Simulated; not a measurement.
# BNH (quartet): one geometry, many settings at scale of all distances = 1.476

Aim: run BNH (quartet) at one geometry under a spread of methods and options, and see what each costs and gives.

Method: the settings change from run to run; program: unnamed code, Gaussian basis.

22 further runs of the same task are left out: 16 that didn't finish, 6 set aside as unsound or not needed.

## (1) The system

The geometry derives from a PBE0/def2-TZVP stationary point (not a proven minimum). All distances are scaled together.

3 atoms, charge 0, spin multiplicity 4.

Atoms are counted from 1 here; the program's logs count them from 0.

No contacts short enough for the rule that draws bonds.

## (2) CASSCF(3,4)/6-31G

File in.yaml:

```yaml
crystal:
  periodic: [false, false, false]
  atoms:
    - {symbol: B, position_ang: [0.000000, 0.117714, 1.274932]}
    - {symbol: N, position_ang: [0.000000, -0.173603, -0.867780]}
    - {symbol: H, position_ang: [0.000000, 1.149870, -1.615731]}
basis:
  gaussian: {orbitals: 6-31G}
magnetization: {spin_polarized: false, initial_magnetization: 3}
hamiltonian: {pseudopotentials: {relativity: scalar}}
correlation: {active_space: {window: {electrons: 3, orbitals: 4}}}
output: {forces: true}
```

Started as:

```sh
> dft run in.yaml --threads 1 --pin off --events-out ev --progress --plain --max-ram 2393MiB
```

Output:

```text
Functional definition: HF
  name "HF"
  cite "Fock, Z. Phys. 61, 126 (1930) doi:10.1007/BF01340294"
  parent pbe
  exchange = exact_x
  correlation = 0
290 factors; integrals over basis functions are off by at most 2.4e-4 eV
mean field evaluation 1: about -2157.5209 eV, gradient 1.1e1 eV
mean field evaluation 2: about -2157.5241 eV, gradient 1.1e1 eV
mean field evaluation 4: about -2159.9802 eV, gradient 6.1e0 eV
mean field evaluation 8: about -2160.8009 eV, gradient 2.5e-1 eV
mean field evaluation 16: about -2153.7185 eV, gradient 2.6e1 eV
mean field evaluation 32: about -2157.9806 eV, gradient 5.9e-3 eV
mean field evaluation 64: about -2160.8036 eV, gradient 6.6e-2 eV
mean field evaluation 96: about -2160.8043 eV, gradient 1.7e-1 eV
mean field evaluation 128: about -2158.1780 eV, gradient 4.4e0 eV
mean field evaluation 160: about -2160.8039 eV, gradient 1.3e-6 eV
mean field -2160.80388026 eV, -79.4080779540 hartree, gradient 1.7e-6 eV, S^2 3.750000; 15 other end points of the search recorded, 0 dependent functions left out
reference -2160.80388026 eV, -79.4080779540 hartree; 8, 5 occupied and 12, 15 virtual orbitals, 290 factors
state -2160.80388026 eV, -79.4080779540 hartree
the calculation of the forces begins
Total energy: -2160.80388026 eV, -79.4080779540 hartree
Relativity: scalar
Atom 0 at     0.000000     0.117714     1.274932 Å, force    -0.000000     0.063489     0.723595 eV/Å
Atom 1 at     0.000000    -0.173603    -0.867780 Å, force     0.000000     4.547761    -3.273123 eV/Å
Atom 2 at     0.000000     1.149870    -1.615731 Å, force    -0.000000    -4.611250     2.549529 eV/Å
Dipole moment:     0.000000     0.188401    -0.285438 e Å
```

Wall time 1.3 s (1 thread of Arm Neoverse V1, shared host).

From the report: 4 determinants; active occupations 1.00, 1.00, 1.00, 0.00. With so small a space the active step adds no correlation: the energy is the mean field's.

## (3) CASCI(7,8)/6-31G

in.yaml, as its differences from that of step 2:

```diff
@@ -9,4 +9,4 @@
 magnetization: {spin_polarized: false, initial_magnetization: 3}
-hamiltonian: {pseudopotentials: {relativity: scalar}}
-correlation: {active_space: {window: {electrons: 3, orbitals: 4}}}
+correlation: {active_space: {window: {electrons: 7, orbitals: 8}, fixed_orbitals: true}}
+accuracy: high
 output: {forces: true}
```

Same command.

Output, shortened:

```text
Functional definition: HF
  name "HF"
  cite "Fock, Z. Phys. 61, 126 (1930) doi:10.1007/BF01340294"
  parent pbe
[...]
478 factors; integrals over basis functions are off by at most 3.5e-9 eV
[...]
mean field -2159.87094767 eV, -79.3737933137 hartree, gradient 2.9e-8 eV, S^2 3.750000; 15 other end points of the search recorded, 0 dependent functions left out
reference -2159.87094767 eV, -79.3737933137 hartree; 8, 5 occupied and 12, 15 virtual orbitals, 478 factors
state -2161.65753445 eV, -79.4394491671 hartree
[...]
Total energy: -2161.65753445 eV, -79.4394491671 hartree
Atom 0 at     0.000000     0.117714     1.274932 Å, force     0.000000     0.070649     0.072271 eV/Å
Atom 1 at     0.000000    -0.173603    -0.867780 Å, force    -0.000000     2.172243    -1.438298 eV/Å
Atom 2 at     0.000000     1.149870    -1.615731 Å, force    -0.000000    -2.242892     1.366027 eV/Å
Dipole moment:     0.000000     0.101032    -0.127608 e Å
```

It took 0.96 s on 1 thread of Arm Neoverse V1, shared host.

From the report: 792 determinants; active occupations 1.91, 1.88, 1.00, 1.00, 1.00, 0.11, 0.05, 0.04.

## (4) CASSCF(3,5)/cc-pVDZ

File in.yaml:

```yaml
crystal:
  periodic: [false, false, false]
  atoms:
    - {symbol: B, position_ang: [0.000000, 0.117714, 1.274932]}
    - {symbol: N, position_ang: [0.000000, -0.173603, -0.867780]}
    - {symbol: H, position_ang: [0.000000, 1.149870, -1.615731]}
basis:
  gaussian: {orbitals: cc-pVDZ, point_charges: [{charge: -1.00, position_ang: [2.514, 0.039, 0.933]}]}
magnetization: {spin_polarized: false, initial_magnetization: 3}
correlation: {active_space: {window: {electrons: 3, orbitals: 5}}}
```

Launched as before.

Output:

```text
Functional definition: HF
  name "HF"
  cite "Fock, Z. Phys. 61, 126 (1930) doi:10.1007/BF01340294"
  parent pbe
  exchange = exact_x
  correlation = 0
316 factors; integrals over basis functions are off by at most 8.7e-4 eV
mean field evaluation 1: about -2157.7626 eV, gradient 1.4e1 eV
mean field evaluation 2: about -2157.7642 eV, gradient 1.4e1 eV
mean field evaluation 4: about -2160.1110 eV, gradient 9.8e0 eV
mean field evaluation 8: about -2161.1198 eV, gradient 2.7e-1 eV
mean field evaluation 16: about -2160.6930 eV, gradient 2.1e0 eV
mean field evaluation 32: about -2159.8127 eV, gradient 4.4e0 eV
mean field evaluation 64: about -2160.1135 eV, gradient 7.6e-1 eV
mean field evaluation 96: about -2160.1885 eV, gradient 8.5e-1 eV
mean field -2161.12176672 eV, -79.4197600660 hartree, gradient 2.4e-6 eV, S^2 3.750000; 12 other end points of the search recorded, 0 dependent functions left out
reference -2161.12176672 eV, -79.4197600660 hartree; 8, 5 occupied and 25, 28 virtual orbitals, 316 factors
state -2161.23825546 eV, -79.4240409484 hartree
Total energy: -2161.23825546 eV, -79.4240409484 hartree
```

It took 0.93 s on 1 thread of Arm Neoverse V1, shared host.

From the report: 10 determinants; active occupations 1.00, 1.00, 1.00, 0.00, 0.00.

## (5) MP2 on ROHF/aug-cc-pVDZ

File in.yaml:

```yaml
crystal:
  periodic: [false, false, false]
  atoms:
    - {symbol: B, position_ang: [0.000000, 0.117714, 1.274932]}
    - {symbol: N, position_ang: [0.000000, -0.173603, -0.867780]}
    - {symbol: H, position_ang: [0.000000, 1.149870, -1.615731]}
basis:
  gaussian: {orbitals: aug-cc-pVDZ}
magnetization: {spin_polarized: false, initial_magnetization: 3}
correlation: {method: mp2, electrons: outside_noble_gas}
```

The command is unchanged.

Output, shortened:

```text
Functional definition: HF
  name "HF"
  cite "Fock, Z. Phys. 61, 126 (1930) doi:10.1007/BF01340294"
  parent pbe
[...]
543 factors; integrals over basis functions are off by at most 1.3e-3 eV
[...]
mean field -2160.57936142 eV, -79.3998270390 hartree, gradient 1.7e-6 eV, S^2 3.750000; 13 other end points of the search recorded, 0 dependent functions left out
[...]
2 core orbitals not correlated: weight in the atoms' cores, before any rotation towards them, 1.000 or more for the frozen orbitals, at most 0.000 for the correlated occupied ones
reference -2160.57936142 eV, -79.3998270390 hartree; 6, 3 occupied and 47, 50 virtual orbitals, 543 factors
second order -4.83215456 eV of doubles, -0.19137524 eV of singles
Total energy: -2165.60289122 eV, -79.5844383539 hartree
```

It took 2.9 s on 1 thread of Arm Neoverse V1, shared host.

## (6) CCSD/STO-3G

in.yaml, as its differences from that of step 5:

```diff
@@ -7,4 +7,6 @@
 basis:
-  gaussian: {orbitals: aug-cc-pVDZ}
+  gaussian: {orbitals: STO-3G}
 magnetization: {spin_polarized: false, initial_magnetization: 3}
-correlation: {method: mp2, electrons: outside_noble_gas}
+hamiltonian: {xc: {name: PBE0}, pseudopotentials: {relativity: none}}
+correlation: {method: ccsd, electrons: outside_noble_gas}
+scf: {lower_state_search: off}
```

The command is unchanged.

Output, shortened:

```text
Functional definition: PBE0
  name "PBE0"
  cite "Adamo & Barone, J. Chem. Phys. 110, 6158 (1999) doi:10.1063/1.478522"
  cite "Perdew, Burke & Ernzerhof, Phys. Rev. Lett. 77, 3865 (1996) doi:10.1103/PhysRevLett.77.3865"
  parent pbe
[...]
139 factors; integrals over basis functions are off by at most 6.0e-5 eV
[...]
mean field -2139.88892549 eV, -78.6394675430 hartree, gradient 2.5e-6 eV, S^2 3.750000; 0 other end points of the search recorded, 0 dependent functions left out
2 core orbitals not correlated: weight in the atoms' cores, before any rotation towards them, 1.000 or more for the frozen orbitals, at most 0.000 for the correlated occupied ones
reference -2130.56559431 eV, -78.2968414416 hartree; 6, 3 occupied and 3, 6 virtual orbitals, 139 factors
second order -1.96540291 eV of doubles, -0.33236295 eV of singles
cycle   1  -2.98945760 eV  change   -6.7e-1 eV  update   1.0e-1
[...]
cycle  16  -3.78472050 eV  change   -7.7e-6 eV  update   8.3e-6
Total energy: -2134.35031481 eV, -78.4359273547 hartree
Checks for a lower state left out: stability, starts, cluster_reference, orbital_swaps, neighbouring_geometries, increment
```

Wall time 0.39 s (1 thread of Arm Neoverse V1, shared host).

From the report: correlation -3.7847 eV; T1 0.048; largest double amplitude 0.19. The orbitals are Kohn-Sham ones, so correlation energy and T1 don't compare with those on Hartree-Fock orbitals.

## (7) CCSD(T) on ROHF/6-31G

File in.yaml:

```yaml
crystal:
  periodic: [false, false, false]
  atoms:
    - {symbol: B, position_ang: [0.000000, 0.117714, 1.274932]}
    - {symbol: N, position_ang: [0.000000, -0.173603, -0.867780]}
    - {symbol: H, position_ang: [0.000000, 1.149870, -1.615731]}
basis:
  gaussian: {orbitals: 6-31G}
magnetization: {spin_polarized: false, initial_magnetization: 3}
correlation: {method: ccsd_t, electrons: outside_noble_gas}
scf: {lower_state_search: off}
```

The command is unchanged.

Output, shortened:

```text
Functional definition: HF
  name "HF"
  cite "Fock, Z. Phys. 61, 126 (1930) doi:10.1007/BF01340294"
  parent pbe
[...]
290 factors; integrals over basis functions are off by at most 2.4e-4 eV
[...]
mean field -2159.87086121 eV, -79.3737901364 hartree, gradient 1.8e-6 eV, S^2 3.750000; 0 other end points of the search recorded, 0 dependent functions left out
2 core orbitals not correlated: weight in the atoms' cores, before any rotation towards them, 1.000 or more for the frozen orbitals, at most 0.000 for the correlated occupied ones
reference -2159.87086121 eV, -79.3737901364 hartree; 6, 3 occupied and 12, 15 virtual orbitals, 290 factors
second order -2.80278894 eV of doubles, -0.07837914 eV of singles
cycle   1  -3.49165558 eV  change   -6.1e-1 eV  update   9.8e-2
[...]
cycle  19  -4.17589811 eV  change    6.6e-6 eV  update   4.6e-6
perturbative correction -0.09424580 eV, -0.0034634692 hartree
Total energy: -2164.14100512 eV, -79.5307150308 hartree
Checks for a lower state left out: stability, starts, cluster_reference, orbital_swaps, neighbouring_geometries, increment
```

Run time: 0.42 s. Hardware: 1 thread of Arm Neoverse V1, shared host.

From the report: correlation -4.2701 eV; T1 0.060; largest double amplitude 0.13.

## (8) CASCI(3,9)/6-31G

in.yaml, as its differences from that of step 7:

```diff
@@ -9,3 +9,3 @@
 magnetization: {spin_polarized: false, initial_magnetization: 3}
-correlation: {method: ccsd_t, electrons: outside_noble_gas}
-scf: {lower_state_search: off}
+correlation: {active_space: {window: {electrons: 3, orbitals: 9}, fixed_orbitals: true}}
+accuracy: high
```

Same command.

Output, shortened:

```text
Functional definition: HF
  name "HF"
  cite "Fock, Z. Phys. 61, 126 (1930) doi:10.1007/BF01340294"
  parent pbe
[...]
478 factors; integrals over basis functions are off by at most 3.5e-9 eV
[...]
mean field -2159.87094767 eV, -79.3737933137 hartree, gradient 2.9e-8 eV, S^2 3.750000; 15 other end points of the search recorded, 0 dependent functions left out
reference -2159.87094767 eV, -79.3737933137 hartree; 8, 5 occupied and 12, 15 virtual orbitals, 478 factors
state -2159.88897279 eV, -79.3744557247 hartree
Total energy: -2159.88897279 eV, -79.3744557247 hartree
```

Run time: 0.42 s. Hardware: 1 thread of Arm Neoverse V1, shared host.

From the report: 46 determinants; active occupations 1.00, 1.00, 1.00, 0.00, 0.00, 0.00, 0.00, 0.00, 0.00.

## (9) BCCD(T) on ROHF/def2-SVP

in.yaml, as its differences from that of step 8:

```diff
@@ -7,5 +7,4 @@
 basis:
-  gaussian: {orbitals: 6-31G}
+  gaussian: {orbitals: def2-SVP}
 magnetization: {spin_polarized: false, initial_magnetization: 3}
-correlation: {active_space: {window: {electrons: 3, orbitals: 9}, fixed_orbitals: true}}
-accuracy: high
+correlation: {method: bccd_t, electrons: all}
```

The command is unchanged.

Output, shortened:

```text
Functional definition: HF
  name "HF"
  cite "Fock, Z. Phys. 61, 126 (1930) doi:10.1007/BF01340294"
  parent pbe
[...]
338 factors; integrals over basis functions are off by at most 8.8e-4 eV
[...]
mean field -2158.21463705 eV, -79.3129250211 hartree, gradient 2.3e-6 eV, S^2 3.750000; 23 other end points of the search recorded, 0 dependent functions left out
[...]
determinant -2158.21463705 eV, -79.3129250211 hartree, with singles and doubles -2164.34129477 eV, -79.5380755394 hartree
determinant -2158.18028822 eV, -79.3116627251 hartree, with singles and doubles -2164.29983886 eV, -79.5365520630 hartree
determinant -2156.80103902 eV, -79.2609762516 hartree, with singles and doubles -2162.85151444 eV, -79.4833271221 hartree
determinant -2155.42481273 eV, -79.2104008683 hartree, with singles and doubles -2161.28838037 eV, -79.4258830049 hartree
[...]
determinant -2154.93993588 eV, -79.1925819727 hartree, with singles and doubles -2160.86106502 eV, -79.4101794552 hartree
determinant -2154.84917349 eV, -79.1892465165 hartree, with singles and doubles -2160.92379518 eV, -79.4124847461 hartree
determinant -2158.21463705 eV, -79.3129250211 hartree, with singles and doubles -2164.35058930 eV, -79.5384171073 hartree
determinant -2158.18028822 eV, -79.3116627251 hartree, with singles and doubles -2164.30777653 eV, -79.5368437669 hartree
[...]
unrestricted determinant -2159.02899654 eV, -79.3428521804 hartree, S^2 4.2587
reference -2158.21463705 eV, -79.3129250211 hartree; 8, 5 occupied and 25, 28 virtual orbitals, 338 factors
second order -4.60159763 eV of doubles, -0.18618396 eV of singles
cycle   1  -6.14640612 eV  change   -1.0e-2 eV  update   2.2e-2
[...]
cycle  15  -6.11682561 eV  change   -1.0e-5 eV  update   6.7e-6
perturbative correction -0.21041166 eV, -0.0077324858 hartree
Total energy: -2164.54187431 eV, -79.5454467018 hartree
```

It took 6.5 s on 1 thread of Arm Neoverse V1, shared host.

From the report: correlation -6.3272 eV; largest double amplitude 0.09.

## (10) NEVPT2(7,7)/def2-SVP

in.yaml, as its differences from that of step 9:

```diff
@@ -9,2 +9,2 @@
 magnetization: {spin_polarized: false, initial_magnetization: 3}
-correlation: {method: bccd_t, electrons: all}
+correlation: {method: sc_nevpt2, electrons: outside_noble_gas, active_space: {window: {electrons: 7, orbitals: 7}}}
```

Same command.

Output, shortened:

```text
Functional definition: HF
  name "HF"
  cite "Fock, Z. Phys. 61, 126 (1930) doi:10.1007/BF01340294"
  parent pbe
[...]
338 factors; integrals over basis functions are off by at most 8.8e-4 eV
[...]
mean field -2158.21463705 eV, -79.3129250211 hartree, gradient 2.3e-6 eV, S^2 3.750000; 16 other end points of the search recorded, 0 dependent functions left out
reference -2158.21463705 eV, -79.3129250211 hartree; 8, 5 occupied and 25, 28 virtual orbitals, 338 factors
state -2160.41882292 eV, -79.3939273580 hartree
state -2160.41882292 eV, -79.3939273580 hartree; corrected -2163.56487989 eV, -79.5095428191 hartree
Total energy: -2163.56487989 eV, -79.5095428191 hartree
```

Run time: 4.1 s. Hardware: 1 thread of Arm Neoverse V1, shared host.

From the report: 261 determinants; active occupations 1.91, 1.86, 1.00, 1.00, 1.00, 0.14, 0.09.

## (11) All runs side by side

Where basis and cores are those of an earlier FCI/6-31G run (-2164.1805 eV), and the state is the same kind, the miss against it is given.

```csv
level,correlated,functions,energy (eV),from FCI (meV),time
"CASSCF(3,4)/6-31G (relativity set)",,20,-2160.8039,,1.3 s
"CASCI(7,8)/6-31G",,20,-2161.6575,2522.9,0.96 s
"CASSCF(3,5)/cc-pVDZ (beside a point charge)",,33,-2161.2383,,0.93 s
MP2 on ROHF/aug-cc-pVDZ,outside noble gas,55,-2165.6029,,2.9 s
CCSD/STO-3G (on PBE0 orbitals),outside noble gas,11,-2134.3503,,0.39 s
CCSD(T) on ROHF/6-31G,outside noble gas,20,-2164.1410,39.4,0.42 s
"CASCI(3,9)/6-31G",,20,-2159.8890,4291.5,0.42 s
BCCD(T) on ROHF/def2-SVP,all,33,-2164.5419,,6.5 s
"NEVPT2(7,7)/def2-SVP",outside noble gas,33,-2163.5649,,4.1 s
```

## (12) Outcome

```
quantity                                   value
    runs                                       9
quickest  CCSD/STO-3G (on PBE0 orbitals), 0.39 s
 slowest         BCCD(T) on ROHF/def2-SVP, 6.5 s
```

Total energies in different bases, with other cores or another treatment of relativity can't be set against each other. BCCD(T) on ROHF/def2-SVP took 17 times as long as CCSD/STO-3G (on PBE0 orbitals); the jobs differ in more than the method. Hartree-Fock, CASSCF and CASCI lack dynamic correlation by design.
